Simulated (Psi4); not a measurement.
# CHCl2F (SMILES FC(Cl)Cl), step by step

Aim: a structure relaxation (PBE/def2-SVP), then the harmonic vibrations, then the excited states (TD-PBE/def2-SVP) of CHCl2F. 

Program for the calculation: Psi4 1.11.

**What was measured.**

From NIST CCCBDB, for the gas: dipole moment 1.29 D.

The results are compared with them further down.

## (1) The molecule

CHCl2F: 5 atoms, total charge 0, spin state singlet. As SMILES, `FC(Cl)Cl`. Geometry: relaxed at PBE0-D4/def2-TZVP. The run starts from this shape.

Bond lengths: F1–C2 1.340 Å, C2–Cl3 1.759 Å, C2–Cl4 1.759 Å, C2–H5 1.088 Å. Angles: F1–C2–Cl3 109.4°, F1–C2–Cl4 109.4°, Cl3–C2–Cl4 111.6°, F1–C2–H5 109.7°, Cl3–C2–H5 108.4°, Cl4–C2–H5 108.4°.

## (2) A geometry optimisation at PBE/def2-SVP (density fitting) (run 1)

input.dat

```
memory 1.6 GB

molecule system {
  F     -1.11607225     0.25038871     2.32511902
  C      0.01209425     0.18783878     0.05801459
  Cl     2.75881117    -1.67580913     0.23980625
  Cl    -2.11724915    -0.99248416    -2.20549936
  H      0.55671332     2.09079298    -0.49605311
  units bohr
}

set globals {
  basis def2-SVP
  geom_maxiter 60
}

E, wfn = opt("pbe", return_wfn=True)
```

Command:

```console
$ psi4 input.dat output.dat -n 1
```

output.dat:

```text
[...]
  Running in c1 symmetry.
[...]
  Nuclear repulsion =  211.954260614538413
[...]
  Multiplicity = 1
[...]
  Nalpha       = 25
  Nbeta        = 25
[...]
    Number of basis functions: 69
[...]
   @DF-RKS iter   1: -1057.96905586512798    3.95261e-02   4.92671e-03 ADIIS/DIIS
[...]
   @DF-RKS iter   7: -1058.02230542714665   -3.18323e-12   1.65339e-09 DIIS
[...]
  @DF-RKS Final Energy: -1058.02230542714665
   => Energetics <=
    Nuclear Repulsion Energy =            209.0624029909891135
    One-Electron Energy =               -1877.4650674703225377
    Two-Electron Energy =                 682.5780250837865424
    DFT Exchange-Correlation Energy =     -72.1976660315996384
    Empirical Dispersion Energy =           0.0000000000000000
    VV10 Nonlocal Energy =                  0.0000000000000000
    Total Energy =                      -1058.0223054271466481
[...]
 Multipole Moments:
 ------------------------------------------------------------------------------------
     Multipole            Electronic (a.u.)      Nuclear  (a.u.)        Total (a.u.)
 ------------------------------------------------------------------------------------
 L = 1.  Multiply by 2.5417464519 to convert [e a0] to [Debye]
 Dipole X            :         -0.4143850            0.5472167            0.1328317
 Dipole Y            :         -0.9797077            1.4199220            0.4402142
 Dipole Z            :          0.5525084           -0.6943623           -0.1418539
 Magnitude           :                                                    0.4812020
[...]
  -Total Gradient:
     Atom            X                  Y                   Z
    ------   -----------------  -----------------  -----------------
       1       -0.000017957011    -0.000012577907     0.000032382366
       2        0.000083563157     0.000105691200    -0.000137629592
       3        0.000008203651    -0.000036625970    -0.000001138322
       4       -0.000011697541    -0.000033710708    -0.000011071861
       5       -0.000005398586    -0.000038026622     0.000000104308
[...]
    Final optimized geometry and variables:
    Molecular point group: c1
    Full point group: C1
    Geometry (in Bohr), charge = 0, multiplicity = 1:
    F           -1.148242623006     1.090225541004     2.594316524758
    C           -0.015502073457     1.024557199825     0.317232234622
    CL           2.781876047300    -0.861416190662     0.485924222117
    CL          -2.168475097247    -0.167636617534    -1.996648700674
    H            0.546596568851     2.954446647372    -0.264288286472
    Psi4 run time: 0:00:16.17
[...]
```

On the terminal:

```text
Optimizer: Optimization complete!
```

Wall time 17 s (1 thread of AMD EPYC 7B13 (Zen 3), shared host); peak memory 0.43 GiB.

The path in brief:

| step | energy from the first frame kept (eV) | largest force (eV/Å) |
| --- | --- | --- |
| 0 | 0.0000 | 0.7042 |
| 1 | -0.0270 | 0.2214 |
| 2 | -0.0276 | 0.1258 |
| 3 | -0.0278 | 0.0318 |
| 4 | -0.0278 | 0.0099 |

After the run. Bond lengths: F1–C2 1.346 Å, C2–Cl3 1.788 Å, C2–Cl4 1.788 Å, C2–H5 1.107 Å. Angles: F1–C2–Cl3 109.8°, F1–C2–Cl4 109.8°, Cl3–C2–Cl4 111.4°, F1–C2–H5 110.2°, Cl3–C2–H5 107.8°, Cl4–C2–H5 107.8°.

## (3) Vibrational wavenumbers at PBE/def2-SVP (density fitting) (run 2)

chcl2f.xyz

```xyz
5
CHCl2F
F     -0.597568     0.139909     1.246361
C      0.001853     0.105159     0.041380
Cl     1.482162    -0.892855     0.130648
Cl    -1.137451    -0.525723    -1.183073
H      0.299303     1.126412    -0.266348
```

run.py

```python
import psi4

psi4.set_memory('1600 MB')
psi4.set_num_threads(1)
psi4.set_output_file('psi4.out', False)

with open('chcl2f.xyz') as f:
    atoms = ''.join(f.readlines()[2:])
molecule = psi4.geometry('0 1\n' + atoms + 'symmetry c1')

psi4.set_options({
    'basis': 'def2-SVP',
    't': 400.0,
    'rotational_symmetry_number': 1,
})

energy_value = psi4.frequency("PBE", molecule=molecule)
print(f'PBE energy: {energy_value:.10f} Eh')
```

Command:

```console
$ python run.py
```

psi4.out:

```text
[...]
  Running in c1 symmetry.
[...]
  Nuclear repulsion =  209.062402488181078
[...]
  Multiplicity = 1
[...]
  Nalpha       = 25
  Nbeta        = 25
[...]
    Number of basis functions: 69
[...]
   @DF-RKS iter   1: -1057.97415574948445   -3.39094e-02   4.74669e-03 ADIIS/DIIS
[...]
   @DF-RKS iter  11: -1058.02230447870647   -2.27374e-12   2.99725e-09 DIIS
[...]
  @DF-RKS Final Energy: -1058.02230447870647
   => Energetics <=
    Nuclear Repulsion Energy =            209.0615077884495463
    One-Electron Energy =               -1877.4635080764621762
    Two-Electron Energy =                 682.5771122521139205
    DFT Exchange-Correlation Energy =     -72.1974164428077785
    Empirical Dispersion Energy =           0.0000000000000000
    VV10 Nonlocal Energy =                  0.0000000000000000
    Total Energy =                      -1058.0223044787064737
[...]
  -Total Gradient:
     Atom            X                  Y                   Z
    ------   -----------------  -----------------  -----------------
       1       -0.000113798292    -0.000145856508     0.000139794729
       2       -0.000019590334    -0.000197623172     0.000136257608
       3        0.000009853489    -0.000045434932    -0.000026013359
       4        0.000067977171     0.000059447037     0.000018588373
       5        0.000112560369     0.000313893747    -0.000385842924
[...]
  ==> Harmonic Vibrational Analysis <==
[...]
  Freq [cm^-1]                 265.3454            348.2436            446.3902
[...]
  IR activ [km/mol]             0.1986              0.1786              1.9948
[...]
  Freq [cm^-1]                 714.2078            750.0315           1106.8080
[...]
  IR activ [km/mol]            46.9522             251.0611            199.1804
[...]
  Freq [cm^-1]                1186.8536           1283.8057           3055.3611
[...]
  IR activ [km/mol]            49.9958             19.0461              9.4681
[...]
  Total E_0, Enthalpy at 0 [K]                                                        -1058.00144414 [Eh]
[...]
  Total H, Enthalpy at  400.00 [K]                                                    -1057.99372653 [Eh]
[...]
  Total G, Gibbs energy at  400.00 [K]                                                -1058.04153134 [Eh]
[...]
```

Standard output:

```text
Warning: used thermodynamics relations inappropriate for low-frequency modes: ['265.3454' '348.2436' '446.3902']
PBE energy: -1058.0223054257 Eh
```

Run time: 90 s. Hardware: 1 thread of AMD EPYC 7B13 (Zen 3), shared host; peak memory 0.41 GiB.

## (4) The vertical excitations at TD-PBE/def2-SVP (density fitting, save jk yes) (run 3)

chcl2f.dat

```
memory 1600 mb

molecule geom {
  0 1
  F     -0.597568     0.139909     1.246361
  C      0.001853     0.105159     0.041380
  Cl     1.482162    -0.892855     0.130648
  Cl    -1.137451    -0.525723    -1.183073
  H      0.299303     1.126412    -0.266348
}

set {
  basis     def2-SVP
  reference rks
  save_jk   true
}

from psi4.driver.procrouting.response.scf_response import tdscf_excitations
e, wfn = energy('pbe', return_wfn=True)
states = tdscf_excitations(wfn, states=6, tda=False)
print_variables()
```

Command:

```console
$ psi4 chcl2f.dat chcl2f.out -n 1
```

chcl2f.out:

```text
[...]
  Running in c1 symmetry.
[...]
  Nuclear repulsion =  209.062402488181078
[...]
  Multiplicity = 1
[...]
  Nalpha       = 25
  Nbeta        = 25
[...]
    Number of basis functions: 69
[...]
   @DF-RKS iter   1: -1057.97415574929846   -3.39094e-02   4.74669e-03 ADIIS/DIIS
[...]
   @DF-RKS iter   8: -1058.02230542517032   -3.42059e-08   3.90932e-07 DIIS
[...]
    Orbital Energies [Eh]
    ---------------------
    Doubly Occupied:
       1A   -100.653324     2A   -100.653291     3A    -24.300659
       4A    -10.086943     5A     -9.190362     6A     -9.190332
       7A     -7.022121     8A     -7.022105     9A     -7.009780
      10A     -7.009771    11A     -7.009410    12A     -7.009402
      13A     -1.139369    14A     -0.822741    15A     -0.763359
      16A     -0.603362    17A     -0.504783    18A     -0.471452
      19A     -0.463004    20A     -0.353713    21A     -0.352082
      22A     -0.306097    23A     -0.285747    24A     -0.282688
      25A     -0.272176
[...]
  @DF-RKS Final Energy: -1058.02230542517032
   => Energetics <=
    Nuclear Repulsion Energy =            209.0624024881810783
    One-Electron Energy =               -1877.4649919726982716
    Two-Electron Energy =                 682.5779476567392976
    DFT Exchange-Correlation Energy =     -72.1976635973924061
    Empirical Dispersion Energy =           0.0000000000000000
    VV10 Nonlocal Energy =                  0.0000000000000000
    Total Energy =                      -1058.0223054251703161
[...]
 Multipole Moments:
 ------------------------------------------------------------------------------------
     Multipole            Electronic (a.u.)      Nuclear  (a.u.)        Total (a.u.)
 ------------------------------------------------------------------------------------
 L = 1.  Multiply by 2.5417464519 to convert [e a0] to [Debye]
 Dipole X            :         -0.4143889            0.5472170            0.1328281
 Dipole Y            :         -0.9796882            1.4199216            0.4402335
 Dipole Z            :          0.5525211           -0.6943628           -0.1418417
 Magnitude           :                                                    0.4812150
[...]
                                    Excitation Energy         Total Energy        Oscillator Strength             Rotatory Strength
[...]
Excited State    1 (1 A):   0.24971 au   182.47 nm f = 0.0124
[...]
Excited State    3 (1 A):   0.25953 au   175.56 nm f = 0.0154
[...]
Excited State    4 (1 A):   0.27399 au   166.30 nm f = 0.0007
[...]
Excited State    5 (1 A):   0.28814 au   158.13 nm f = 0.0008
[...]
Excited State    6 (1 A):   0.29675 au   153.54 nm f = 0.0124
[...]
```

It took 17 s on 1 thread of AMD EPYC 7B13 (Zen 3), shared host; peak memory 0.4 GiB.

The roots found:

```
excited state  energy (eV)  strength  label
            1        6.795    0.0124    A 1
            2        6.935    0.0031    A 1
            3        7.062    0.0154    A 1
            4        7.456    0.0007    A 1
            5        7.841    0.0008    A 1
            6        8.075    0.0124    A 1
```

## (5) What came out

```
                                                                   quantity             value
                               run 1, PBE/def2-SVP: total energy at the end    -1058.02231 Eh
                                         run 1, PBE/def2-SVP: dipole moment            1.22 D
                                           run 1, PBE/def2-SVP: HOMO energy          -7.41 eV
                                           run 1, PBE/def2-SVP: LUMO energy          -1.01 eV
                                         run 1, PBE/def2-SVP: HOMO–LUMO gap           6.40 eV
                            run 2, PBE/def2-SVP: lowest harmonic wavenumber          265 cm⁻¹
                           run 2, PBE/def2-SVP: highest harmonic wavenumber         3055 cm⁻¹
                                     run 2, PBE/def2-SVP: zero-point energy       54.8 kJ/mol
run 2, PBE/def2-SVP: ideal-gas entropy at 400 K (symmetry number 1 as used)  75.0 cal/(mol K)
                  run 3, TD-PBE/def2-SVP: ground-state or mean-field energy    -1058.02231 Eh
              run 3, TD-PBE/def2-SVP: dipole moment (PBE Kohn–Sham density)            1.22 D
               run 3, TD-PBE/def2-SVP: HOMO energy (PBE Kohn–Sham orbitals)          -7.41 eV
               run 3, TD-PBE/def2-SVP: LUMO energy (PBE Kohn–Sham orbitals)          -1.01 eV
             run 3, TD-PBE/def2-SVP: HOMO–LUMO gap (PBE Kohn–Sham orbitals)           6.40 eV
                           run 3, TD-PBE/def2-SVP: lowest excitation energy           6.79 eV
```

**Reading.** The optimisation (run 1, PBE/def2-SVP) took 5 steps and changed the energy by -0.028 eV. All 9 modes (run 2, PBE/def2-SVP) are real, so the shape is a minimum at this level. At PBE/def2-SVP: Experiment gives 1.29 D for the dipole moment (NIST CCCBDB), so the computed value is 0.07 D (5 %) too low. The brightest of the 6 transitions from the ground state lies at 7.06 eV (176 nm, f = 0.015); the lowest, at 6.79 eV, has f = 0.012. The basis has no diffuse functions, so Rydberg states are missing or pushed up, and the true lowest state may lie lower. Roots above 7.4 eV lie over the negative of the HOMO energy, where those of Rydberg kind are poorly described; valence roots are less touched.
